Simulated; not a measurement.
ZrCl2 in space group R3m (No. 160; Zr on 3a, Cl on 3a, Cl on 3a), DFT-LDA with PAW potentials, all energies at zero smearing, with the estimated change up to a 700 eV cutoff added, with one set of potentials and settings (totals compare only within such a set). Cell of 3 atoms (1 Zr, 2 Cl): -6171.001 eV.

```
element              reference phase  E (eV/atom)
-------  ---------------------------  -----------
Zr       P6/mmm, 3 atoms in the cell   -4077.4793
Cl         Cmce, 4 atoms in the cell   -1044.0601
```

Formation energy per atom, worked out: (-6171.001 − 1×(-4077.4793) − 2×(-1044.0601))/3 = -1.801 eV/atom (-174 kJ per mol of atoms), at 0 K, without zero-point energy or fitted corrections.

Measured, for comparison: ΔH_f (eV/atom) -1.49 [room temperature; 298 K; sources disagree; as given in Amanda Wang, Ryan Kingsbury, Matthew McDermott et al., Scientific Reports (2021), doi:10.1038/s41598-021-94550-5] against -1.80. The calculation is for a static lattice.

The workflow started from a Materials Project entry (that database holds measured and hypothetical structures alike); the Crystallography Open Database files this formula in space group No. 160, but the cells were not matched. Its standing as an ambient phase is unchecked. The LDA relaxation kept the symmetry of its start; of distortions, only those at the zone centre were tested. No spin polarisation was allowed. A crystal of weakly bound layers computed without a dispersion correction: the cell and the soft elastic constants depend strongly on that. The references are the lowest solids computed at this level, not always the standard phases (solids in place of the gases).

Potentials: the later of the program's two PAW sets.
